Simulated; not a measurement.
**CsCl, first-principles data**

CsCl:
Space group Pm-3m (No. 221); a = b = c = 4.1404 Å, α = β = γ = 90.00°

```json
[
 {"atom": "Cs", "site": "1a", "symmetry": "m-3m", "x": "0.0000", "y": "0.0000", "z": "0.0000"},
 {"atom": "Cl", "site": "1b", "symmetry": "m-3m", "x": "0.5000", "y": "0.5000", "z": "0.5000"}
]
```

Space group Pm-3m (No. 221), CsCl type; conventional cell a = b = c = 4.140 Å, α = β = γ = 90.00°.

Method: r²SCAN (plane waves, PAW). Structure relaxed to zero pressure with the same functional. Other levels are named where they apply.

Cell and energy:

```json
{
 "volume_per_atom": "35.49 Å³",
 "density": "3.94 g/cm³",
 "Formation energy from the elements (no fitted shifts)": "-2.19 eV/atom"
}
```

Electronic structure:

```json
{
  "band_gap": "5.91 eV (direct)",
  "valence_band_maximum": "at Γ",
  "conduction_band_minimum": "at Γ",
  "Electron effective mass, band 1 of 2 at the edge": "1.3 along [100], 0.78 along [110], 0.56 along [111] (mₑ)",
  "Electron effective mass, band 2 of 2 at the edge": "0.36 along [100], 0.44 along [110], 0.56 along [111] (mₑ)",
  "Hole effective mass, band 1 of 3 at the edge": "4.2 along [100], 4.2 along [110], 3.2 along [111] (mₑ)",
  "Hole effective mass, band 2 of 3 at the edge": "4.2 along [100], 2.8 along [110], 3.2 along [111] (mₑ)",
  "Hole effective mass, band 3 of 3 at the edge": "0.64 along [100], 0.69 along [110], 0.70 along [111] (mₑ)"
}
```

Mechanics:

```json
{
  "Bulk modulus (Birch–Murnaghan fit)": "18.3 GPa",
  "Pressure derivative B′": "5.2",
  "Elastic constants (relaxed ions, GPa)": "C11 = 37.0, C12 = 8.9, C44 = 9.0",
  "mechanical_stability": "stable (all eigenvalues of C positive)",
  "hill_bulk_and_shear_moduli": "18.3 and 10.7 GPa",
  "Young's modulus": "27.0 GPa",
  "Poisson's ratio": "0.25",
  "debye_temperature_from_the_elastic_constants": "166 K"
}
```

Measured values beside these (the calculation is for a static lattice, so differences also hold thermal and zero-point effects unless the basis says static lattice):

| quantity | measured | r²SCAN | basis and source |
|---|---|---|---|
| B₀ (GPa) | 18.2 | 18.3 | room temperature; as given in arXiv:1605.08080 |
| C11 (GPa) | 36.4 | 37.0 | temperature not stated; as given in Zhong-Li Liu, Ya-Dong Wei, Xiao-Dong Xu et al., Computational Materials Science (2023), arXiv:2002.00005 |
| C12 (GPa) | 8.8 | 8.9 | temperature not stated; as given in Zhong-Li Liu, Ya-Dong Wei, Xiao-Dong Xu et al., Computational Materials Science (2023), arXiv:2002.00005 |
| C44 (GPa) | 8.0 | 9.0 | temperature not stated; as given in Zhong-Li Liu, Ya-Dong Wei, Xiao-Dong Xu et al., Computational Materials Science (2023), arXiv:2002.00005 |
| ΔH_f (eV/atom) | -2.29 | -2.19 | room temperature; 298 K; as given in McBride, Gordon, Reno, NASA TM-4513 (1993) |

Symmetry was held in the r²SCAN relaxation. The references are the lowest solids computed at this level, not always the standard phases (solids in place of the gases). Scalar-relativistic: spin–orbit coupling is off unless named, which matters more the heavier the elements.

Potentials: the later of the program's two PAW sets.
